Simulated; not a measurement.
# LiS+ (triplet): SPW92, PBE, r2SCAN over a scan of the distance S1–Li2, cc-pVDZ, part 2 of 3

Gaussian basis; cc-pVDZ, all electrons in the functionals.

## 14. PBE, 2.221 Å

Input file in.yaml:

```yaml
crystal:
  periodic: [false, false, false]
  atoms:
    - {symbol: S, position_ang: [0.000000, 0.000000, 0.000000]}
    - {symbol: Li, position_ang: [0.000000, 0.000000, 2.221000]}
basis:
  gaussian: {orbitals: cc-pVDZ}
total_charge: 1
magnetization: {spin_polarized: true, initial_magnetization: 2}
hamiltonian: {xc: {name: PBE}}
output: {orbitals: {seedname: orbitals}}
```

Launch:

```sh
> dft run in.yaml --threads 1 --pin off --events-out ev --progress --plain --max-ram 2393MiB
```

Standard output (excerpt; [...] marks lines left out):

```text
Functional definition: PBE
  name "PBE"
  cite "Perdew, Burke & Ernzerhof, Phys. Rev. Lett. 77, 3865 (1996) doi:10.1103/PhysRevLett.77.3865"
  parent pbe
[...]
376 factors; their error is unknown
[...]
mean field -11026.35279973 eV, -405.2109914596 hartree, gradient 1.7e-5 eV, S^2 2.002928; 4 other end points of the search recorded, 0 dependent functions left out
reference -11026.35289070 eV, -405.2109948028 hartree; 10, 8 occupied and 22, 24 virtual orbitals, 376 factors
Total energy: -11026.35289070 eV, -405.2109948028 hartree
```

Wall time 1.4 s (1 thread of Arm Neoverse V1, shared host).

From the report: ⟨S²⟩ of the determinant 2.003 (pure triplet: 2.00).

## 15. PBE, 2.449 Å

in.yaml, as its differences from that of step 14:

```diff
@@ -4,3 +4,3 @@
     - {symbol: S, position_ang: [0.000000, 0.000000, 0.000000]}
-    - {symbol: Li, position_ang: [0.000000, 0.000000, 2.221000]}
+    - {symbol: Li, position_ang: [0.000000, 0.000000, 2.448900]}
 basis:
```

The command is unchanged.

Standard output (excerpt; [...] marks lines left out):

```text
Functional definition: PBE
  name "PBE"
  cite "Perdew, Burke & Ernzerhof, Phys. Rev. Lett. 77, 3865 (1996) doi:10.1103/PhysRevLett.77.3865"
  parent pbe
[...]
376 factors; their error is unknown
[...]
mean field -11026.52328079 eV, -405.2172565230 hartree, gradient 2.2e-5 eV, S^2 2.003242; 4 other end points of the search recorded, 0 dependent functions left out
reference -11026.52336757 eV, -405.2172597122 hartree; 10, 8 occupied and 22, 24 virtual orbitals, 376 factors
Total energy: -11026.52336757 eV, -405.2172597122 hartree
```

Wall time 1.4 s (1 thread of Arm Neoverse V1, shared host).

From the report: ⟨S²⟩ of the determinant 2.003 (pure triplet: 2.00).

## 16. PBE, 2.724 Å

in.yaml, as its differences from that of step 15:

```diff
@@ -4,3 +4,3 @@
     - {symbol: S, position_ang: [0.000000, 0.000000, 0.000000]}
-    - {symbol: Li, position_ang: [0.000000, 0.000000, 2.448900]}
+    - {symbol: Li, position_ang: [0.000000, 0.000000, 2.724000]}
 basis:
```

The command is unchanged.

Standard output (excerpt; [...] marks lines left out):

```text
Functional definition: PBE
  name "PBE"
  cite "Perdew, Burke & Ernzerhof, Phys. Rev. Lett. 77, 3865 (1996) doi:10.1103/PhysRevLett.77.3865"
  parent pbe
[...]
376 factors; their error is unknown
[...]
mean field -11026.50981022 eV, -405.2167614886 hartree, gradient 3.4e-5 eV, S^2 2.003701; 4 other end points of the search recorded, 0 dependent functions left out
reference -11026.50988332 eV, -405.2167641753 hartree; 10, 8 occupied and 22, 24 virtual orbitals, 376 factors
Total energy: -11026.50988332 eV, -405.2167641753 hartree
```

Wall time 1.4 s (1 thread of Arm Neoverse V1, shared host).

From the report: ⟨S²⟩ of the determinant 2.004 (pure triplet: 2.00).

From 2.449 Å: +0.013 eV.

## 17. PBE, 3.056 Å

in.yaml, as its differences from that of step 16:

```diff
@@ -4,3 +4,3 @@
     - {symbol: S, position_ang: [0.000000, 0.000000, 0.000000]}
-    - {symbol: Li, position_ang: [0.000000, 0.000000, 2.724000]}
+    - {symbol: Li, position_ang: [0.000000, 0.000000, 3.056000]}
 basis:
```

Launched as before.

Standard output (excerpt; [...] marks lines left out):

```text
Functional definition: PBE
  name "PBE"
  cite "Perdew, Burke & Ernzerhof, Phys. Rev. Lett. 77, 3865 (1996) doi:10.1103/PhysRevLett.77.3865"
  parent pbe
[...]
376 factors; their error is unknown
[...]
mean field -11026.38092025 eV, -405.2120248697 hartree, gradient 2.6e-6 eV, S^2 2.004309; 4 other end points of the search recorded, 0 dependent functions left out
reference -11026.38098266 eV, -405.2120271635 hartree; 10, 8 occupied and 22, 24 virtual orbitals, 376 factors
Total energy: -11026.38098266 eV, -405.2120271635 hartree
```

It took 1.6 s on 1 thread of Arm Neoverse V1, shared host.

From the report: ⟨S²⟩ of the determinant 2.004 (pure triplet: 2.00).

From 2.449 Å: +0.142 eV.

## 18. PBE, 3.340 Å

in.yaml, as its differences from that of step 17:

```diff
@@ -4,3 +4,3 @@
     - {symbol: S, position_ang: [0.000000, 0.000000, 0.000000]}
-    - {symbol: Li, position_ang: [0.000000, 0.000000, 3.056000]}
+    - {symbol: Li, position_ang: [0.000000, 0.000000, 3.340000]}
 basis:
```

Same command.

Standard output (excerpt; [...] marks lines left out):

```text
Functional definition: PBE
  name "PBE"
  cite "Perdew, Burke & Ernzerhof, Phys. Rev. Lett. 77, 3865 (1996) doi:10.1103/PhysRevLett.77.3865"
  parent pbe
[...]
376 factors; their error is unknown
[...]
mean field -11026.25403149 eV, -405.2073617938 hartree, gradient 1.7e-5 eV, S^2 2.004742; 4 other end points of the search recorded, 0 dependent functions left out
reference -11026.25409059 eV, -405.2073639657 hartree; 10, 8 occupied and 22, 24 virtual orbitals, 376 factors
Total energy: -11026.25409059 eV, -405.2073639657 hartree
```

Wall time 1.5 s (1 thread of Arm Neoverse V1, shared host).

From the report: ⟨S²⟩ of the determinant 2.005 (pure triplet: 2.00).

From 2.449 Å: +0.269 eV.

## 19. PBE, 3.871 Å

in.yaml, as its differences from that of step 18:

```diff
@@ -4,3 +4,3 @@
     - {symbol: S, position_ang: [0.000000, 0.000000, 0.000000]}
-    - {symbol: Li, position_ang: [0.000000, 0.000000, 3.340000]}
+    - {symbol: Li, position_ang: [0.000000, 0.000000, 3.871000]}
 basis:
```

Same command.

Standard output (excerpt; [...] marks lines left out):

```text
Functional definition: PBE
  name "PBE"
  cite "Perdew, Burke & Ernzerhof, Phys. Rev. Lett. 77, 3865 (1996) doi:10.1103/PhysRevLett.77.3865"
  parent pbe
[...]
376 factors; their error is unknown
[...]
mean field -11026.05240163 eV, -405.1999520332 hartree, gradient 1.0e-5 eV, S^2 2.004961; 4 other end points of the search recorded, 0 dependent functions left out
reference -11026.05246134 eV, -405.1999542276 hartree; 10, 8 occupied and 22, 24 virtual orbitals, 376 factors
Total energy: -11026.05246134 eV, -405.1999542276 hartree
```

Wall time 1.4 s (1 thread of Arm Neoverse V1, shared host).

From the report: ⟨S²⟩ of the determinant 2.005 (pure triplet: 2.00).

From 2.449 Å: +0.471 eV.

## 20. PBE, 4.431 Å

in.yaml, as its differences from that of step 19:

```diff
@@ -4,3 +4,3 @@
     - {symbol: S, position_ang: [0.000000, 0.000000, 0.000000]}
-    - {symbol: Li, position_ang: [0.000000, 0.000000, 3.871000]}
+    - {symbol: Li, position_ang: [0.000000, 0.000000, 4.431000]}
 basis:
```

Same command.

Standard output (excerpt; [...] marks lines left out):

```text
Functional definition: PBE
  name "PBE"
  cite "Perdew, Burke & Ernzerhof, Phys. Rev. Lett. 77, 3865 (1996) doi:10.1103/PhysRevLett.77.3865"
  parent pbe
[...]
376 factors; their error is unknown
[...]
mean field -11025.90718620 eV, -405.1946154645 hartree, gradient 6.2e-6 eV, S^2 2.004449; 4 other end points of the search recorded, 0 dependent functions left out
reference -11025.90725217 eV, -405.1946178890 hartree; 10, 8 occupied and 22, 24 virtual orbitals, 376 factors
Total energy: -11025.90725217 eV, -405.1946178890 hartree
```

It took 1.5 s on 1 thread of Arm Neoverse V1, shared host.

From the report: ⟨S²⟩ of the determinant 2.004 (pure triplet: 2.00).

From 2.449 Å: +0.616 eV.

## 21. PBE, 5.376 Å

in.yaml, as its differences from that of step 20:

```diff
@@ -4,3 +4,3 @@
     - {symbol: S, position_ang: [0.000000, 0.000000, 0.000000]}
-    - {symbol: Li, position_ang: [0.000000, 0.000000, 4.431000]}
+    - {symbol: Li, position_ang: [0.000000, 0.000000, 5.376000]}
 basis:
```

Same command.

Standard output (excerpt; [...] marks lines left out):

```text
Functional definition: PBE
  name "PBE"
  cite "Perdew, Burke & Ernzerhof, Phys. Rev. Lett. 77, 3865 (1996) doi:10.1103/PhysRevLett.77.3865"
  parent pbe
[...]
376 factors; their error is unknown
[...]
mean field -11025.77943765 eV, -405.1899207918 hartree, gradient 1.2e-6 eV, S^2 2.003197; 4 other end points of the search recorded, 0 dependent functions left out
reference -11025.77951928 eV, -405.1899237918 hartree; 10, 8 occupied and 22, 24 virtual orbitals, 376 factors
Total energy: -11025.77951928 eV, -405.1899237918 hartree
```

Run time: 1.9 s. Hardware: 1 thread of Arm Neoverse V1, shared host.

From the report: ⟨S²⟩ of the determinant 2.003 (pure triplet: 2.00).

From 2.449 Å: +0.744 eV.

## 22. PBE, 6.575 Å

in.yaml, as its differences from that of step 21:

```diff
@@ -4,3 +4,3 @@
     - {symbol: S, position_ang: [0.000000, 0.000000, 0.000000]}
-    - {symbol: Li, position_ang: [0.000000, 0.000000, 5.376000]}
+    - {symbol: Li, position_ang: [0.000000, 0.000000, 6.575000]}
 basis:
```

Same command.

Standard output:

```text
Functional definition: PBE
  name "PBE"
  cite "Perdew, Burke & Ernzerhof, Phys. Rev. Lett. 77, 3865 (1996) doi:10.1103/PhysRevLett.77.3865"
  parent pbe
  parameter kappa = 0.804
  parameter beta = 0.06672455060314922
  exchange = pbe_x(kappa = kappa, mu = beta*pi^2/3)
  correlation = pbe_c(beta = beta)
376 factors; their error is unknown
mean field evaluation 1: about -11023.4520 eV, gradient 1.8e1 eV
mean field evaluation 2: about -10995.8895 eV, gradient 2.9e1 eV
mean field evaluation 4: about -11025.7362 eV, gradient 5.9e-1 eV
mean field evaluation 8: about -11025.7190 eV, gradient 8.3e-4 eV
mean field evaluation 16: about -11025.5295 eV, gradient 4.0e0 eV
mean field evaluation 32: about -11025.6659 eV, gradient 2.2e-6 eV
mean field -11025.71895508 eV, -405.1876980986 hartree, gradient 5.0e-6 eV, S^2 2.002367; 5 other end points of the search recorded, 0 dependent functions left out
reference -11025.71904461 eV, -405.1877013886 hartree; 10, 8 occupied and 22, 24 virtual orbitals, 376 factors
Total energy: -11025.71904461 eV, -405.1877013886 hartree
```

Run time: 2.3 s. Hardware: 1 thread of Arm Neoverse V1, shared host.

From the report: ⟨S²⟩ of the determinant 2.002 (pure triplet: 2.00).

From 2.449 Å: +0.804 eV.

## 23. PBE, 8.239 Å

in.yaml, as its differences from that of step 22:

```diff
@@ -4,3 +4,3 @@
     - {symbol: S, position_ang: [0.000000, 0.000000, 0.000000]}
-    - {symbol: Li, position_ang: [0.000000, 0.000000, 6.575000]}
+    - {symbol: Li, position_ang: [0.000000, 0.000000, 8.239000]}
 basis:
```

The command is unchanged.

Standard output (excerpt; [...] marks lines left out):

```text
Functional definition: PBE
  name "PBE"
  cite "Perdew, Burke & Ernzerhof, Phys. Rev. Lett. 77, 3865 (1996) doi:10.1103/PhysRevLett.77.3865"
  parent pbe
[...]
376 factors; their error is unknown
[...]
mean field -11025.68925418 eV, -405.1866066107 hartree, gradient 5.2e-6 eV, S^2 2.002189; 5 other end points of the search recorded, 0 dependent functions left out
reference -11025.68932582 eV, -405.1866092432 hartree; 10, 8 occupied and 22, 24 virtual orbitals, 376 factors
Total energy: -11025.68932582 eV, -405.1866092432 hartree
```

It took 2.7 s on 1 thread of Arm Neoverse V1, shared host.

From the report: ⟨S²⟩ of the determinant 2.002 (pure triplet: 2.00).

From 2.449 Å: +0.834 eV.

## 24. r2SCAN, 1.947 Å

Input file in.yaml:

```yaml
crystal:
  periodic: [false, false, false]
  atoms:
    - {symbol: S, position_ang: [0.000000, 0.000000, 0.000000]}
    - {symbol: Li, position_ang: [0.000000, 0.000000, 1.947000]}
basis:
  gaussian: {orbitals: cc-pVDZ}
total_charge: 1
magnetization: {spin_polarized: true, initial_magnetization: 2}
hamiltonian: {xc: {name: r2SCAN}}
output: {forces: true}
```

The command is unchanged.

Standard output (excerpt; [...] marks lines left out):

```text
Functional definition: r2SCAN
  name "r2SCAN"
  cite "Furness, Kaplan, Ning, Perdew & Sun, J. Phys. Chem. Lett. 11, 8208 (2020) doi:10.1021/acs.jpclett.0c02405"
  cite "Furness, Kaplan, Ning, Perdew & Sun, J. Phys. Chem. Lett. 11, 9248 (2020) doi:10.1021/acs.jpclett.0c03077"
  parent r2scan
[...]
376 factors; their error is unknown
[...]
mean field -11030.15900176 eV, -405.3508668044 hartree, gradient 3.5e-5 eV, S^2 2.004852; 5 other end points of the search recorded, 0 dependent functions left out
[...]
reference -11030.15905798 eV, -405.3508688704 hartree; 10, 8 occupied and 22, 24 virtual orbitals, 376 factors
Total energy: -11030.15905798 eV, -405.3508688704 hartree
Atom 0 at     0.000000     0.000000     0.000000 Å, force     0.000000     0.000000    -4.488572 eV/Å
Atom 1 at     0.000000     0.000000     1.947000 Å, force    -0.000000    -0.000000     4.488572 eV/Å
Dipole moment:     0.000000     0.000000     1.320396 e Å
```

Run time: 4.2 s. Hardware: 1 thread of Arm Neoverse V1, shared host.

From the report: ⟨S²⟩ of the determinant 2.005 (pure triplet: 2.00).

## 25. r2SCAN, 2.221 Å

Input file in.yaml:

```yaml
crystal:
  periodic: [false, false, false]
  atoms:
    - {symbol: S, position_ang: [0.000000, 0.000000, 0.000000]}
    - {symbol: Li, position_ang: [0.000000, 0.000000, 2.221000]}
basis:
  gaussian: {orbitals: cc-pVDZ}
total_charge: 1
magnetization: {spin_polarized: true, initial_magnetization: 2}
hamiltonian: {xc: {name: r2SCAN}}
```

The command is unchanged.

Standard output (excerpt; [...] marks lines left out):

```text
Functional definition: r2SCAN
  name "r2SCAN"
  cite "Furness, Kaplan, Ning, Perdew & Sun, J. Phys. Chem. Lett. 11, 8208 (2020) doi:10.1021/acs.jpclett.0c02405"
  cite "Furness, Kaplan, Ning, Perdew & Sun, J. Phys. Chem. Lett. 11, 9248 (2020) doi:10.1021/acs.jpclett.0c03077"
  parent r2scan
[...]
376 factors; their error is unknown
[...]
mean field -11030.90727925 eV, -405.3783654950 hartree, gradient 1.9e-5 eV, S^2 2.005424; 4 other end points of the search recorded, 0 dependent functions left out
reference -11030.90732345 eV, -405.3783671191 hartree; 10, 8 occupied and 22, 24 virtual orbitals, 376 factors
Total energy: -11030.90732345 eV, -405.3783671191 hartree
```

Wall time 3.5 s (1 thread of Arm Neoverse V1, shared host).

From the report: ⟨S²⟩ of the determinant 2.005 (pure triplet: 2.00).

## 26. r2SCAN, 2.449 Å

in.yaml, as its differences from that of step 25:

```diff
@@ -4,3 +4,3 @@
     - {symbol: S, position_ang: [0.000000, 0.000000, 0.000000]}
-    - {symbol: Li, position_ang: [0.000000, 0.000000, 2.221000]}
+    - {symbol: Li, position_ang: [0.000000, 0.000000, 2.448900]}
 basis:
```

Same command.

Standard output (excerpt; [...] marks lines left out):

```text
Functional definition: r2SCAN
  name "r2SCAN"
  cite "Furness, Kaplan, Ning, Perdew & Sun, J. Phys. Chem. Lett. 11, 8208 (2020) doi:10.1021/acs.jpclett.0c02405"
  cite "Furness, Kaplan, Ning, Perdew & Sun, J. Phys. Chem. Lett. 11, 9248 (2020) doi:10.1021/acs.jpclett.0c03077"
  parent r2scan
[...]
376 factors; their error is unknown
[...]
mean field -11031.09158086 eV, -405.3851384540 hartree, gradient 2.5e-5 eV, S^2 2.006005; 5 other end points of the search recorded, 0 dependent functions left out
reference -11031.09161499 eV, -405.3851397086 hartree; 10, 8 occupied and 22, 24 virtual orbitals, 376 factors
Total energy: -11031.09161499 eV, -405.3851397086 hartree
```

Wall time 3.9 s (1 thread of Arm Neoverse V1, shared host).

From the report: ⟨S²⟩ of the determinant 2.006 (pure triplet: 2.00).

[end of part 2 of 3]
